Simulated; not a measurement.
# C3H5N: single points with varied inputs

How do the results and run time of C3H5N respond when the settings are drawn wide?

Computed with an electronic-structure code, Gaussian basis. Level: the settings change from run to run.

## Step 1: The molecule

The structure was relaxed beforehand with PBE0-D4 in a triple-zeta def2 set.

SMILES `[C-]#[N+]CC`, 9 atoms, charge 0, spin multiplicity 1.

Atoms are counted from 1 here; the program's logs count them from 0.

Bond lengths: C1–N2 1.165 Å, N2–C3 1.417 Å, C3–C4 1.518 Å, C3–H5 1.093 Å, C3–H6 1.093 Å, C4–H7 1.091 Å, C4–H8 1.091 Å, C4–H9 1.091 Å. Angles: C1–N2–C3 178.6°, N2–C3–C4 111.8°, N2–C3–H5 108.0°, N2–C3–H6 108.0°, C4–C3–H5 110.8°, C4–C3–H6 110.8°, H5–C3–H6 107.3°, C3–C4–H7 110.8°, C3–C4–H8 110.8°, C3–C4–H9 109.6°, H7–C4–H8 108.4°, H7–C4–H9 108.6°, H8–C4–H9 108.6°.

## Step 2: r2SCAN0/ANO-RCC-VTZP

This run has finite nuclei.

The input, in.yaml:

```yaml
crystal:
  periodic: [false, false, false]
  atoms:
    - {symbol: C, position_ang: [1.232029, 0.046060, -2.265994]}
    - {symbol: N, position_ang: [0.859201, 0.253880, -1.182476]}
    - {symbol: C, position_ang: [0.382280, 0.480235, 0.131983]}
    - {symbol: C, position_ang: [-0.724607, -0.489324, 0.504269]}
    - {symbol: H, position_ang: [1.227714, 0.386350, 0.818468]}
    - {symbol: H, position_ang: [0.029221, 1.513127, 0.189571]}
    - {symbol: H, position_ang: [-0.368195, -1.519072, 0.457722]}
    - {symbol: H, position_ang: [-1.572425, -0.386908, -0.174178]}
    - {symbol: H, position_ang: [-1.065208, -0.284349, 1.520615]}
basis:
  gaussian: {orbitals: ANO-RCC-VTZP, nuclear_model: gaussian}
hamiltonian: {xc: {name: r2SCAN0}}
```

Run with:

```console
$ dft run in.yaml --threads 4 --pin off --events-out ev --progress --plain --max-ram 10444MiB
```

Standard output:

```text
Functional definition: r2SCAN0
  name "r2SCAN0"
  cite "Bursch, Neugebauer, Ehlert & Grimme, J. Chem. Phys. 156, 134105 (2022) doi:10.1063/5.0086040"
  cite "Furness, Kaplan, Ning, Perdew & Sun, J. Phys. Chem. Lett. 11, 8208 (2020) doi:10.1021/acs.jpclett.0c02405"
  cite "Furness, Kaplan, Ning, Perdew & Sun, J. Phys. Chem. Lett. 11, 9248 (2020) doi:10.1021/acs.jpclett.0c03077"
  parent r2scan
  parameter a = 0.25
  parameter k0 = 0.174
  parameter k1 = 0.065
  parameter a1 = 4.9479
  exchange = (1 - a)*r2scan_x(k0 = k0, k1 = k1, a1 = a1) + a*exact_x
  correlation = r2scan_c
1189 factors; their error is unknown
mean field evaluation 1: about -4676.1529 eV, gradient 5.1e1 eV
mean field evaluation 2: about -4673.9925 eV, gradient 5.9e1 eV
mean field evaluation 4: about -4681.7232 eV, gradient 2.7e0 eV
mean field evaluation 8: about -4681.7431 eV, gradient 3.3e-2 eV
mean field evaluation 16: about -4681.7258 eV, gradient 3.4e-5 eV
mean field -4681.72581630 eV, -172.0502503612 hartree, gradient 3.4e-5 eV, S^2 0.000000; 0 other end points of the search recorded, 0 dependent functions left out
reference -4681.72582941 eV, -172.0502508432 hartree; 15, 15 occupied and 175, 175 virtual orbitals, 1189 factors
Total energy: -4681.72582941 eV, -172.0502508432 hartree
Relativity: scalar
```

Wall time 3.8 s (4 threads of Arm Neoverse V1, shared host).

## Step 3: CAM-B3LYP/def2-TZVP

Set apart from the defaults: atoms shaken by 0.03 Å.

The input, in.yaml:

```yaml
crystal:
  periodic: [false, false, false]
  atoms:
    - {symbol: C, position_ang: [1.229624, 0.009958, -2.292421]}
    - {symbol: N, position_ang: [0.808826, 0.267645, -1.178807]}
    - {symbol: C, position_ang: [0.391058, 0.419901, 0.092611]}
    - {symbol: C, position_ang: [-0.741285, -0.530662, 0.569551]}
    - {symbol: H, position_ang: [1.199604, 0.383378, 0.832231]}
    - {symbol: H, position_ang: [-0.040119, 1.575045, 0.250516]}
    - {symbol: H, position_ang: [-0.359036, -1.496380, 0.440968]}
    - {symbol: H, position_ang: [-1.603945, -0.421406, -0.188824]}
    - {symbol: H, position_ang: [-1.075843, -0.258753, 1.524849]}
basis:
  gaussian: {orbitals: def2-TZVP}
hamiltonian: {xc: {name: CAM-B3LYP}}
output: {forces: true}
```

Launched as before.

Standard output (excerpt; [...] marks lines left out):

```text
Functional definition: CAM-B3LYP
  name "CAM-B3LYP"
  cite "Yanai, Tew & Handy, Chem. Phys. Lett. 393, 51 (2004) doi:10.1016/j.cplett.2004.06.011"
  cite "Iikura, Tsuneda, Yanai & Hirao, J. Chem. Phys. 115, 3540 (2001) doi:10.1063/1.1383587"
  cite "Becke, Phys. Rev. A 38, 3098 (1988) doi:10.1103/PhysRevA.38.3098"
  cite "Lee, Yang & Parr, Phys. Rev. B 37, 785 (1988) doi:10.1103/PhysRevB.37.785"
  cite "Vosko, Wilk & Nusair, Can. J. Phys. 58, 1200 (1980) doi:10.1139/p80-159"
[...]
  # Exact exchange under (alpha + beta erf(omega r))/r, Becke's under what is left of 1/r.
[...]
915 factors; their error is unknown
261 factors; integrals over basis functions are off by at most 1.6e-5 eV
[...]
mean field -4679.72895324 eV, -171.9768669975 hartree, gradient 1.7e-5 eV, S^2 0.000000; 0 other end points of the search recorded, 0 dependent functions left out
[...]
Total energy: -4679.72907774 eV, -171.9768715726 hartree
Atom 0 at     1.229624     0.009958    -2.292421 Å, force    -1.932386     1.224418     4.936217 eV/Å
Atom 1 at     0.808826     0.267645    -1.178807 Å, force     2.696606    -1.831193    -6.967238 eV/Å
Atom 2 at     0.391058     0.419901     0.092611 Å, force    -2.582284     3.672237     3.835161 eV/Å
Atom 3 at    -0.741285    -0.530662     0.569551 Å, force    -0.552811     1.715019    -3.877984 eV/Å
Atom 4 at     1.199604     0.383378     0.832231 Å, force     0.202302    -0.163624    -0.443583 eV/Å
Atom 5 at    -0.040119     1.575045     0.250516 Å, force     1.102189    -2.777083    -0.587502 eV/Å
Atom 6 at    -0.359036    -1.496380     0.440968 Å, force     0.238141    -1.699051     0.426095 eV/Å
Atom 7 at    -1.603945    -0.421406    -0.188824 Å, force     1.129048    -0.198920     1.307800 eV/Å
Atom 8 at    -1.075843    -0.258753     1.524849 Å, force    -0.300807     0.058197     1.371033 eV/Å
Dipole moment:    -0.254668     0.064080     0.684146 e Å
```

Run time: 1.6 s. Hardware: 4 threads of Arm Neoverse V1, shared host.

Largest force 7.692 eV/Å, dipole 3.52 D.

## Step 4: B3LYP5/aug-cc-pVDZ

The input, in.yaml:

```yaml
crystal:
  periodic: [false, false, false]
  atoms:
    - {symbol: C, position_ang: [1.232029, 0.046060, -2.265994]}
    - {symbol: N, position_ang: [0.859201, 0.253880, -1.182476]}
    - {symbol: C, position_ang: [0.382280, 0.480235, 0.131983]}
    - {symbol: C, position_ang: [-0.724607, -0.489324, 0.504269]}
    - {symbol: H, position_ang: [1.227714, 0.386350, 0.818468]}
    - {symbol: H, position_ang: [0.029221, 1.513127, 0.189571]}
    - {symbol: H, position_ang: [-0.368195, -1.519072, 0.457722]}
    - {symbol: H, position_ang: [-1.572425, -0.386908, -0.174178]}
    - {symbol: H, position_ang: [-1.065208, -0.284349, 1.520615]}
basis:
  gaussian: {orbitals: aug-cc-pVDZ}
hamiltonian: {xc: {name: B3LYP5}}
```

Same command.

Standard output (excerpt; [...] marks lines left out):

```text
Functional definition: B3LYP5
  name "B3LYP5"
  cite "Stephens, Devlin, Chabalowski & Frisch, J. Phys. Chem. 98, 11623 (1994) doi:10.1021/j100096a001"
  cite "Becke, Phys. Rev. A 38, 3098 (1988) doi:10.1103/PhysRevA.38.3098"
  cite "Lee, Yang & Parr, Phys. Rev. B 37, 785 (1988) doi:10.1103/PhysRevB.37.785"
  cite "Vosko, Wilk & Nusair, Can. J. Phys. 58, 1200 (1980) doi:10.1139/p80-159"
[...]
1242 factors; their error is unknown
[...]
mean field -4678.83521716 eV, -171.9440228021 hartree, gradient 2.6e-5 eV, S^2 0.000000; 0 other end points of the search recorded, 0 dependent functions left out
reference -4678.83551389 eV, -171.9440337069 hartree; 15, 15 occupied and 122, 122 virtual orbitals, 1242 factors
Total energy: -4678.83551389 eV, -171.9440337069 hartree
```

Run time: 1.2 s. Hardware: 4 threads of Arm Neoverse V1, shared host.

## Step 5: PBE-QIDH/def2-TZVPP

Options: atoms shaken by 0.08 Å.

The input, in.yaml:

```yaml
crystal:
  periodic: [false, false, false]
  atoms:
    - {symbol: C, position_ang: [1.302685, 0.089190, -2.237817]}
    - {symbol: N, position_ang: [0.771707, 0.359286, -1.134463]}
    - {symbol: C, position_ang: [0.191424, 0.383340, 0.179184]}
    - {symbol: C, position_ang: [-0.794083, -0.388195, 0.450119]}
    - {symbol: H, position_ang: [1.152096, 0.383814, 0.805987]}
    - {symbol: H, position_ang: [-0.074030, 1.551516, 0.360979]}
    - {symbol: H, position_ang: [-0.253412, -1.519531, 0.500041]}
    - {symbol: H, position_ang: [-1.557378, -0.500310, -0.139308]}
    - {symbol: H, position_ang: [-1.193093, -0.336869, 1.616604]}
basis:
  gaussian: {orbitals: def2-TZVPP}
hamiltonian: {xc: {name: PBE-QIDH}}
output: {forces: true}
```

The command is unchanged.

Standard output (excerpt; [...] marks lines left out):

```text
Functional definition: PBE-QIDH
  name "PBE-QIDH"
  cite "Brémond, Sancho-García, Pérez-Jiménez & Adamo, J. Chem. Phys. 141, 031101 (2014) doi:10.1063/1.4890314"
  cite "Perdew, Burke & Ernzerhof, Phys. Rev. Lett. 77, 3865 (1996) doi:10.1103/PhysRevLett.77.3865"
[...]
1152 factors; integrals over basis functions are off by at most 1.0e-3 eV
[...]
mean field -4666.38042197 eV, -171.4863175212 hartree, gradient 2.9e-6 eV, S^2 0.000000; 0 other end points of the search recorded, 0 dependent functions left out
4 core orbitals not correlated: weight in the atoms' cores, before any rotation towards them, 1.000 or more for the frozen orbitals, at most 0.000 for the correlated occupied ones
reference -4666.38043363 eV, -171.4863179498 hartree; 11, 11 occupied and 179, 179 virtual orbitals, 1152 factors
second order -21.57659395 eV of doubles, -0.00000000 eV of singles
[...]
Total energy: -4673.57263162 eV, -171.7506263507 hartree
Atom 0 at     1.302685     0.089190    -2.237817 Å, force    -3.070128     1.650981     6.310458 eV/Å
Atom 1 at     0.771707     0.359286    -1.134463 Å, force     2.382045    -2.158465    -6.384428 eV/Å
Atom 2 at     0.191424     0.383340     0.179184 Å, force     9.927955    11.865617    -1.196474 eV/Å
Atom 3 at    -0.794083    -0.388195     0.450119 Å, force    -2.761155   -10.973500     9.184453 eV/Å
Atom 4 at     1.152096     0.383814     0.805987 Å, force    -1.745584    -0.696005    -0.279900 eV/Å
Atom 5 at    -0.074030     1.551516     0.360979 Å, force     0.344976    -2.339296    -0.690954 eV/Å
Atom 6 at    -0.253412    -1.519531     0.500041 Å, force    -1.932562     2.444610    -0.253388 eV/Å
Atom 7 at    -1.557378    -0.500310    -0.139308 Å, force    -4.229994    -0.099597    -3.436819 eV/Å
Atom 8 at    -1.193093    -0.336869     1.616604 Å, force     1.084445     0.305654    -3.252947 eV/Å
Dipole moment:    -0.357999     0.022575     0.717468 e Å
```

Wall time 6.5 s (4 threads of Arm Neoverse V1, shared host); peak memory 0.6 GiB.

Largest force 15.517 eV/Å, dipole 3.85 D.

## Step 6: B97M-V/6-31++G**

This run has charge -1, multiplicity 2, atoms shaken by 0.08 Å.

The input, in.yaml:

```yaml
crystal:
  periodic: [false, false, false]
  atoms:
    - {symbol: C, position_ang: [1.230691, -0.042780, -2.182811]}
    - {symbol: N, position_ang: [0.867701, 0.307050, -1.207813]}
    - {symbol: C, position_ang: [0.426532, 0.509879, 0.131345]}
    - {symbol: C, position_ang: [-0.689843, -0.493660, 0.377538]}
    - {symbol: H, position_ang: [1.238595, 0.345998, 0.881236]}
    - {symbol: H, position_ang: [0.164271, 1.546495, 0.279595]}
    - {symbol: H, position_ang: [-0.290557, -1.700540, 0.407784]}
    - {symbol: H, position_ang: [-1.581992, -0.449613, -0.140160]}
    - {symbol: H, position_ang: [-1.052158, -0.435943, 1.616308]}
basis:
  gaussian: {orbitals: "6-31++G**"}
total_charge: -1
magnetization: {spin_polarized: true, initial_magnetization: 1}
hamiltonian: {xc: {name: B97M-V}}
output: {forces: true}
```

The command is unchanged.

Standard output (excerpt; [...] marks lines left out):

```text
Functional definition: B97M-V
  name "B97M-V"
  cite "Mardirossian & Head-Gordon, J. Chem. Phys. 142, 074111 (2015) doi:10.1063/1.4907719"
  cite "Becke, J. Chem. Phys. 107, 8554 (1997) doi:10.1063/1.475007"
  cite "Vydrov & Van Voorhis, J. Chem. Phys. 133, 244103 (2010) doi:10.1063/1.3521275"
  # Of w^i u^j: cxij and so on, Table III.
[...]
  gx(w, u) = cx00 + cx01*u + cx02*u^2 + (cx10 + cx11*u)*w
  gss(w, u) = css00 + css02*u^2 + css10*w + (css32*w^3 + css42*w^4)*u^2
  gos(w, u) = cos00 + cos01*u + cos03*u^3 + cos10*w + cos32*w^3*u^2
[...]
      + integral(e_c_pw_mod_opposite_spin*gos(b97_w_opposite, b97_u_opposite)) + vv10(b, c)
1084 factors; their error is unknown
[...]
mean field -4679.44369910 eV, -171.9663841011 hartree, gradient 3.8e-5 eV, S^2 0.752238; 2 other end points of the search recorded, 0 dependent functions left out
[...]
reference -4679.44376017 eV, -171.9663863455 hartree; 16, 15 occupied and 90, 91 virtual orbitals, 1084 factors
Total energy: -4679.44376017 eV, -171.9663863455 hartree
Atom 0 at     1.230691    -0.042780    -2.182811 Å, force     3.681224    -3.225966    -9.895253 eV/Å
Atom 1 at     0.867701     0.307050    -1.207813 Å, force    -3.108893     3.395802    10.051081 eV/Å
Atom 2 at     0.426532     0.509879     0.131345 Å, force    -0.178101    -0.969921     0.104883 eV/Å
Atom 3 at    -0.689843    -0.493660     0.377538 Å, force     1.687837    -3.290112     5.885884 eV/Å
Atom 4 at     1.238595     0.345998     0.881236 Å, force    -0.097446    -0.198035    -0.710528 eV/Å
Atom 5 at     0.164271     1.546495     0.279595 Å, force    -0.517073     0.316662    -0.155813 eV/Å
Atom 6 at    -0.290557    -1.700540     0.407784 Å, force    -0.799572     3.348597    -0.536362 eV/Å
Atom 7 at    -1.581992    -0.449613    -0.140160 Å, force    -1.648793     0.390046    -1.555250 eV/Å
Atom 8 at    -1.052158    -0.435943     1.616308 Å, force     0.980816     0.232927    -3.188642 eV/Å
Dipole moment:     0.169309     0.077149    -0.594325 e Å
```

Wall time 9.5 s (4 threads of Arm Neoverse V1, shared host).

Largest force 11.055 eV/Å, ⟨S²⟩ 0.752.

[end of part 1 of 2]
